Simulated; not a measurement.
## Tetradymite Bi2Se3: properties by level of theory

Reference values: lattice constant a 4.143 Å (measured, temperature not stated, not corrected to a static lattice; as tabulated in Luo et al. (2012), arXiv:1308.1523); lattice parameter c 28.636 Å (measured, temperature not stated, no zero-point or thermal correction; as tabulated in Luo et al. (2012), arXiv:1308.1523).

```
level (code)           lattice constant a (Å)  lattice parameter c (Å)
---------------------  ----------------------  -----------------------
PBEsol+SOC                     4.143                   28.137
rVV10                          4.232                   28.985
r²SCAN                         4.164               (withheld)
r²SCAN+rVV10                   4.144                   29.288
PBE0-D4                   (withheld)               (withheld)
```

Problem. Complete the blanks.

Solution. 
- r²SCAN, lattice parameter c (Å): 30.201
- PBE0-D4, lattice constant a (Å): 4.103
- PBE0-D4, lattice parameter c (Å): 28.618

Differences from the reference values (errors of the level alone only where the reference is corrected to a static lattice):

| level | lattice constant a (%) | lattice parameter c (%) |
|---|---|---|
| PBEsol+SOC | 0.00 | -1.74 |
| rVV10 | +2.15 | +1.22 |
| r²SCAN | +0.51 | +5.47 |
| r²SCAN+rVV10 | +0.02 | +2.28 |
| PBE0-D4 | -0.97 | -0.06 |

Nearest: lattice constant a, not ranked (reference at room or unstated temperature); lattice parameter c, not ranked (reference at room or unstated temperature).

Caveats: for a layered or molecular solid the relaxed cell lies over 5 % above the published volume, where the minimum can be shallow (rVV10, r²SCAN); the cell comes from a level without a dispersion term, which matters for the spacing of layers, chains or molecules (PBEsol+SOC, r²SCAN). The program's density-functional and Hartree–Fock values are scalar-relativistic unless marked +SOC, with PAW data made under PBE.

Differences are worked out from the printed values.

The computed numbers hold no vibrational or temperature effects.
